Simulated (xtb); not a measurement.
xtb input (GFN2-xTB):

```bash
xtb mol.xyz --gfn 2 --sp --chrg -1 --uhf 0
```
mol.xyz:
```
7

C     -0.01183665     0.99144419     0.16305088
C      1.48020722     0.71088388     0.05518583
Cl    -0.83320109    -0.80067899    -0.03691672
H     -0.32290259     1.38674071    -0.81937582
H      1.98476567     1.68889719     0.00569105
H      1.86225212     0.20273138     0.94920951
H      1.83008002     0.11920500    -0.81736090
```

Output:

```
           -------------------------------------------------
          |                Calculation Setup                |
           -------------------------------------------------

           -------------------------------------------------
          |                 G F N 2 - x T B                 |
           -------------------------------------------------

        Reference                      10.1021/acs.jctc.8b01176
      * Hamiltonian:
        H0-scaling (s, p, d)           1.850000    2.230000    2.230000
        zeta-weighting                 0.500000
      * Dispersion:
        s8                             2.700000
        a1                             0.520000
        a2                             5.000000
        s9                             5.000000
      * Repulsion:
        kExp                           1.500000    1.000000
        rExp                           1.000000
      * Coulomb:
        alpha                          2.000000
        third order                    shell-resolved
        anisotropic                    true
        a3                             3.000000
        a5                             4.000000
        cn-shift                       1.200000
        cn-exp                         4.000000
        max-rad                        5.000000

          ...................................................
          :                      SETUP                      :
          :.................................................:
          :  # basis functions                  22          :
          :  # atomic orbitals                  21          :
          :  # shells                           11          :
          :  # electrons                        20          :
          :  max. iterations                   250          :
          :  Hamiltonian                  GFN2-xTB          :
          :  restarted?                      false          :
          :  GBSA solvation                  false          :
          :  PC potential                    false          :
          :  electronic temp.          300.0000000     K    :
          :  accuracy                    1.0000000          :
          :  -> integral cutoff          0.2500000E+02      :
          :  -> integral neglect         0.1000000E-07      :
          :  -> SCF convergence          0.1000000E-05 Eh   :
          :  -> wf. convergence          0.1000000E-03 e    :
          :  Broyden damping             0.4000000          :
          :  net charge                         -1          :
          :  unpaired electrons                  0          :
          ...................................................

 iter      E             dE          RMSdq      gap      omega  full diag
   1    -11.0168692 -0.110169E+02  0.606E+00    3.54       0.0  T
   2    -11.0712147 -0.543455E-01  0.281E+00    3.96       1.0  T
   3    -11.0720279 -0.813214E-03  0.120E+00    4.06       1.0  T
   4    -11.0723772 -0.349235E-03  0.352E-01    4.07       1.0  T
   5    -11.0724846 -0.107453E-03  0.204E-01    4.08       1.0  T
   6    -11.0725667 -0.821156E-04  0.105E-01    4.07       1.0  T
   7    -11.0725810 -0.142668E-04  0.748E-02    4.07       1.0  T
   8    -11.0726017 -0.207172E-04  0.339E-02    4.05       1.1  T
   9    -11.0726074 -0.569407E-05  0.103E-02    4.05       3.7  T
  10    -11.0726078 -0.393592E-06  0.313E-03    4.05      12.1  T
  11    -11.0726078 -0.143384E-07  0.137E-03    4.05      27.6  T
  12    -11.0726078  0.191717E-08  0.122E-03    4.05      30.9  T
  13    -11.0726078 -0.570016E-08  0.505E-04    4.05      74.9  T
  14    -11.0726078 -0.112515E-08  0.283E-05    4.05    1336.3  T

   *** convergence criteria satisfied after 14 iterations ***

         #    Occupation            Energy/Eh            Energy/eV
      -------------------------------------------------------------
         1        2.0000           -0.8267115             -22.4960
       ...           ...                  ...                  ...
         4        2.0000           -0.2936929              -7.9918
         5        2.0000           -0.2911853              -7.9236
         6        2.0000           -0.2353141              -6.4032
         7        2.0000           -0.2189475              -5.9579
         8        2.0000           -0.1987226              -5.4075
         9        2.0000           -0.1892538              -5.1499
        10        2.0000           -0.1063410              -2.8937 (HOMO)
        11                          0.0425362               1.1575 (LUMO)
        12                          0.2719915               7.4013
        13                          0.2745407               7.4706
        14                          0.2746077               7.4725
        15                          0.2779488               7.5634
       ...                                ...                  ...
        21                          0.4466108              12.1529
      -------------------------------------------------------------
                  HL-Gap            0.1488771 Eh            4.0512 eV
             Fermi-level           -0.0319024 Eh           -0.8681 eV

 SCC (total)                   0 d,  0 h,  0 min,  0.014 sec
 SCC setup                      ...        0 min,  0.000 sec (  1.309%)
 Dispersion                     ...        0 min,  0.000 sec (  0.454%)
 classical contributions        ...        0 min,  0.000 sec (  0.351%)
 integral evaluation            ...        0 min,  0.001 sec (  8.985%)
 iterations                     ...        0 min,  0.011 sec ( 78.034%)
 molecular gradient             ...        0 min,  0.001 sec (  9.818%)
 printout                       ...        0 min,  0.000 sec (  0.892%)

         :::::::::::::::::::::::::::::::::::::::::::::::::::::
         ::                     SUMMARY                     ::
         :::::::::::::::::::::::::::::::::::::::::::::::::::::
         :: total energy             -10.996688562109 Eh    ::
         :: gradient norm              0.025928491965 Eh/a0 ::
         :: HOMO-LUMO gap              4.051153183149 eV    ::
         ::.................................................::
         :: SCC energy               -11.072607515564 Eh    ::
         :: -> isotropic ES            0.128864893016 Eh    ::
         :: -> anisotropic ES         -0.001837707849 Eh    ::
         :: -> anisotropic XC          0.001559815627 Eh    ::
         :: -> dispersion             -0.003671082194 Eh    ::
         :: repulsion energy           0.075918953455 Eh    ::
         :: add. restraining           0.000000000000 Eh    ::
         :: total charge              -1.000000000000 e     ::
         :::::::::::::::::::::::::::::::::::::::::::::::::::::

           -------------------------------------------------
          |                Property Printout                |
           -------------------------------------------------

    * Orbital Energies and Occupations

         #    Occupation            Energy/Eh            Energy/eV
      -------------------------------------------------------------
         1        2.0000           -0.8267115             -22.4960
         2        2.0000           -0.4002521             -10.8914
         3        2.0000           -0.3319778              -9.0336
         4        2.0000           -0.2936929              -7.9918
         5        2.0000           -0.2911853              -7.9236
         6        2.0000           -0.2353141              -6.4032
         7        2.0000           -0.2189475              -5.9579
         8        2.0000           -0.1987226              -5.4075
         9        2.0000           -0.1892538              -5.1499
        10        2.0000           -0.1063410              -2.8937 (HOMO)
Note: The following floating-point exceptions are signalling: IEEE_UNDERFLOW_FLAG IEEE_DENORMAL
normal termination of xtb
        11                          0.0425362               1.1575 (LUMO)
        12                          0.2719915               7.4013
        13                          0.2745407               7.4706
        14                          0.2746077               7.4725
        15                          0.2779488               7.5634
        16                          0.3076565               8.3718
        17                          0.3232421               8.7959
        18                          0.3555813               9.6759
        19                          0.3670925               9.9891
        20                          0.4096348              11.1467
        21                          0.4466108              12.1529
      -------------------------------------------------------------
                  HL-Gap            0.1488771 Eh            4.0512 eV
             Fermi-level           -0.0319024 Eh           -0.8681 eV

     #   Z          covCN         q      C6AA      α(0)
     1   6 C        2.737    -0.202    33.316     9.450
     2   6 C        3.762    -0.030    21.161     6.557
     3  17 Cl       0.858    -0.549   117.509    16.584
     4   1 H        0.923    -0.087     5.132     3.543
     5   1 H        0.923    -0.046     4.007     3.130
     6   1 H        0.924    -0.035     3.736     3.023
     7   1 H        0.921    -0.050     4.091     3.163

 Mol. C6AA /au·bohr⁶  :        865.003617
 Mol. C8AA /au·bohr⁸  :      23799.887367
 Mol. α(0) /au        :         45.450487

Wiberg/Mayer (AO) data.
largest (>0.10) Wiberg bond orders for each atom

 ---------------------------------------------------------------------------
     #   Z sym  total        # sym  WBO       # sym  WBO       # sym  WBO
 ---------------------------------------------------------------------------
     1   6 C    2.742 --     2 C    1.028     4 H    0.981     3 Cl   0.703
     2   6 C    3.968 --     1 C    1.028     6 H    0.987     5 H    0.977
                             7 H    0.972
     3  17 Cl   0.725 --     1 C    0.703
     4   1 H    0.992 --     1 C    0.981
     5   1 H    0.998 --     2 C    0.977
     6   1 H    0.999 --     2 C    0.987
     7   1 H    0.998 --     2 C    0.972
 ---------------------------------------------------------------------------

Topologies differ in total number of bonds
Writing topology from bond orders to xtbtopo.mol

molecular dipole:
                 x           y           z       tot (Debye)
 q only:        0.369       0.011       0.122
   full:        0.881       0.017      -0.350       2.410
molecular quadrupole (traceless):
                xx          xy          yy          xz          yz          zz
 q only:       -1.531      -2.876      -1.214      -0.156       0.250       2.745
  q+dip:       -0.436      -3.010      -3.175      -0.045      -1.628       3.611
   full:       -0.454      -2.518      -2.430       0.169      -1.668       2.884

           -------------------------------------------------
          | TOTAL ENERGY              -10.996688562109 Eh   |
          | GRADIENT NORM               0.025928491965 Eh/α |
          | HOMO-LUMO GAP               4.051153183149 eV   |
           -------------------------------------------------

------------------------------------------------------------------------
------------------------------------------------------------------------
 total:
 SCF:
```
